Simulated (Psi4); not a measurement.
**B3LYP/6-31G(d) (Cartesian functions) run of C3H3N (acrylonitrile)**

What is the energy change on altering one bond length of C3H3N (acrylonitrile) at B3LYP/6-31G* (Cartesian functions)? 

Program for the calculation: Psi4 1.11.

**The experiment to reproduce.**

From NIST CCCBDB, for the gas: dipole moment 3.87 D.

How close the calculation comes is told below.

**1. The structure to begin with**

C3H3N: 7 atoms, total charge 0, spin state singlet. As SMILES, `C=CC#N`. Geometry: relaxed at PBE0-D4/def2-TZVP.

Bond lengths: C1–C2 1.329 Å, C2–C3 1.423 Å, C3–N4 1.152 Å, C1–H5 1.083 Å, C1–H6 1.083 Å, C2–H7 1.085 Å. Angles: C1–C2–C3 122.7°, C2–C3–N4 178.9°, C1–C2–H7 121.5°, C3–C2–H7 115.8°, C2–C1–H5 121.6°, C2–C1–H6 120.6°, H5–C1–H6 117.9°.

**2. The energy at B3LYP/6-31G(d) (Cartesian functions)**

File calc.in:

```
memory 2.2 GB

molecule m {
  0 1
  C
  C 1 1.329182
  C 2 1.423464 1 122.7037
  N 3 1.151856 1 153.54889 2 -179.99874
  H 1 1.083081 2 121.57348 3 -0.00474
  H 1 1.082677 5 117.85583 2 -179.99975
  H 2 1.084973 1 121.46456 6 -0.00185
  symmetry c1
}

set basis 6-31G*
set puream false
set e_convergence 1e-09
set d_convergence 1e-08
set scf_type pk
set dft_radial_points 99
set dft_spherical_points 590

E, wfn = energy('b3lyp', return_wfn=True)
oeprop(wfn, 'MULLIKEN_CHARGES', 'LOWDIN_CHARGES', 'MAYER_INDICES', title='B3LYP')
```

The run is started by

```console
$ psi4 calc.in calc.out -n 1
```

calc.out:

```text
[...]
  Running in c1 symmetry.
[...]
  Nuclear repulsion =   90.529370915155468
[...]
  Multiplicity = 1
[...]
  Nalpha       = 14
  Nbeta        = 14
[...]
    Number of basis functions: 66
[...]
   @RKS iter   1:  -170.61222280244013   -4.66981e-01   9.95011e-03 ADIIS/DIIS
[...]
   @RKS iter  11:  -170.83106548215562   -3.32534e-12   7.22405e-09 DIIS
[...]
    Orbital Energies [Eh]
    ---------------------
    Doubly Occupied:
       1A    -14.337937     2A    -10.244271     3A    -10.231030
       4A    -10.229222     5A     -0.912488     6A     -0.819253
       7A     -0.659304     8A     -0.540503     9A     -0.482769
      10A     -0.417959    11A     -0.381293    12A     -0.362075
      13A     -0.337400    14A     -0.290539
[...]
  @RKS Final Energy:  -170.83106548215562
   => Energetics <=
    Nuclear Repulsion Energy =             90.5293709151554680
    One-Electron Energy =                -408.1406590322416719
    Two-Electron Energy =                 166.3618604397293268
    DFT Exchange-Correlation Energy =     -19.5816378047987705
    Empirical Dispersion Energy =           0.0000000000000000
    VV10 Nonlocal Energy =                  0.0000000000000000
    Total Energy =                       -170.8310654821556227
[...]
 Multipole Moments:
 ------------------------------------------------------------------------------------
     Multipole            Electronic (a.u.)      Nuclear  (a.u.)        Total (a.u.)
 ------------------------------------------------------------------------------------
 L = 1.  Multiply by 2.5417464519 to convert [e a0] to [Debye]
 Dipole X            :          0.0000379           -0.0000577           -0.0000198
 Dipole Y            :         -2.0126771            3.1929174            1.1802403
 Dipole Z            :          2.5787146           -3.5320384           -0.9533238
 Magnitude           :                                                    1.5171663
[...]
  Mulliken Charges: (a.u.)
   Center  Symbol    Alpha    Beta     Spin     Total
       1     C     3.14486  3.14486  0.00000 -0.28973
       2     C     3.05226  3.05226  0.00000 -0.10453
       3     C     2.84493  2.84493  0.00000  0.31014
       4     N     3.72837  3.72837  0.00000 -0.45674
       5     H     0.40974  0.40974  0.00000  0.18052
       6     H     0.41418  0.41418  0.00000  0.17164
       7     H     0.40566  0.40566  0.00000  0.18869
   Total alpha = 14.00000, Total beta = 14.00000, Total charge =  0.00000
  Lowdin Charges: (a.u.)
[...]
```

Wall time 8.4 s (1 thread of AMD EPYC 9R45 (Zen 5), shared host); peak memory 0.91 GiB.

**3. The distorted shape: energy and gradient at B3LYP/6-31G(d) (Cartesian functions)**

File run_ase.py:

```python
import numpy as np
from ase.calculators.psi4 import Psi4
from ase import Atoms

mol = Atoms(['C', 'C', 'C', 'N', 'H', 'H', 'H'], positions=[
    [-0.814541, 1.046829, -0.542533],
    [0.371580, 0.105220, 0.289410],
    [0.413320, -1.315880, 0.218830],
    [0.465120, -2.465750, 0.175380],
    [-1.578331, 0.583969, -1.155273],
    [-0.814201, 2.126689, -0.464483],
    [1.135950, 0.570750, 0.902750],
])
calc = Psi4(atoms=mol, method='b3lyp', basis='6-31G*', memory='2200MB', num_threads=1, charge=0, multiplicity=1, label='calc', reference='rks')
calc.psi4.set_options({'puream': False, 'e_convergence': 1e-09, 'd_convergence': 1e-08, 'scf_type': 'pk', 'dft_radial_points': 99, 'dft_spherical_points': 590})
mol.calc = calc

forces = mol.get_forces()
print(f'energy: {mol.get_potential_energy():.6f} eV')
print('forces / eV A^-1')
print(np.round(forces, 5))
```

The run is started by

```console
$ python run_ase.py
```

calc.dat:

```text
[...]
  Running in c1 symmetry.
[...]
  Nuclear repulsion =   84.578612244909692
[...]
  Multiplicity = 1
[...]
  Nalpha       = 14
  Nbeta        = 14
[...]
    Number of basis functions: 66
[...]
   @RKS iter   1:  -170.54507216948036   -7.84685e-01   9.25344e-03 DIIS/ADIIS
[...]
   @RKS iter  12:  -170.74380390729766   -7.19069e-12   8.78424e-09 DIIS
[...]
    Orbital Energies [Eh]
    ---------------------
    Doubly Occupied:
       1A    -14.339844     2A    -10.280577     3A    -10.274196
       4A    -10.235051     5A     -0.913323     6A     -0.761409
       7A     -0.675818     8A     -0.516102     9A     -0.450696
      10A     -0.433066    11A     -0.371347    12A     -0.364493
      13A     -0.334099    14A     -0.252502
[...]
  @RKS Final Energy:  -170.74380390729766
   => Energetics <=
    Nuclear Repulsion Energy =             84.5786122449096922
    One-Electron Energy =                -396.2535798297958536
    Two-Electron Energy =                 160.3630906411893022
    DFT Exchange-Correlation Energy =     -19.4319269636007697
    Empirical Dispersion Energy =           0.0000000000000000
    VV10 Nonlocal Energy =                  0.0000000000000000
    Total Energy =                       -170.7438039072976608
[...]
 Multipole Moments:
 ------------------------------------------------------------------------------------
     Multipole            Electronic (a.u.)      Nuclear  (a.u.)        Total (a.u.)
 ------------------------------------------------------------------------------------
 L = 1.  Multiply by 2.5417464519 to convert [e a0] to [Debye]
 Dipole X            :          1.1754020           -1.4384981           -0.2630960
 Dipole Y            :         -3.2837723            4.8417256            1.5579533
 Dipole Z            :          0.6552617           -0.7427096           -0.0874479
 Magnitude           :                                                    1.5824302
[...]
  -Total Gradient:
     Atom            X                  Y                   Z
    ------   -----------------  -----------------  -----------------
       1       -0.104547881259     0.083679593674    -0.073281222465
       2        0.103058952420    -0.070148810214     0.073121637697
       3        0.009306917353    -0.052287278696     0.003301154357
       4       -0.002081752772     0.038618266893     0.001198943785
       5       -0.003417048672     0.007990847380    -0.002017658640
       6       -0.006900421385     0.000180876246    -0.005219346287
       7        0.004583973227    -0.008035103661     0.002898454040
[...]
```

On the terminal:

```text
energy: -4646.175559 eV
forces / eV A^-1
[[ 5.37607 -4.30298  3.76827]
 [-5.2995   3.6072  -3.76007]
 [-0.47858  2.68872 -0.16975]
 [ 0.10705 -1.98583 -0.06165]
 [ 0.17571 -0.41091  0.10375]
 [ 0.35483 -0.0093   0.26839]
 [-0.23572  0.41318 -0.14904]]
```

It took 9.9 s on 1 thread of AMD EPYC 9R45 (Zen 5), shared host; peak memory 0.91 GiB.

**4. What came out**

Level: B3LYP/6-31G* (Cartesian functions).

| quantity | value |
| --- | --- |
| first shape: total energy | -170.83107 Eh |
| first shape: dipole moment | 3.86 D |
| first shape: HOMO energy | -7.91 eV |
| first shape: LUMO energy | -1.47 eV |
| first shape: HOMO–LUMO gap | 6.44 eV |
| distorted shape: total energy | -170.74380 Eh |
| distorted shape: dipole moment | 4.02 D |
| distorted shape: HOMO energy | -6.87 eV |
| distorted shape: LUMO energy | -2.93 eV |
| distorted shape: HOMO–LUMO gap | 3.94 eV |
| distorted shape: largest force on an atom | 7.850 eV/Å |
| energy change with the C1–C2 bond stretched from 1.329 to 1.728 Å | 2.375 eV |

With the C1–C2 bond stretched from 1.329 to 1.728 Å the energy rises by 2.37 eV (229 kJ/mol). The first shape isn't relaxed at this level, so the change isn't measured from a minimum. The measured dipole moment is 3.87 D (NIST CCCBDB); the computed value is 0.01 D (0.4 %) too low.
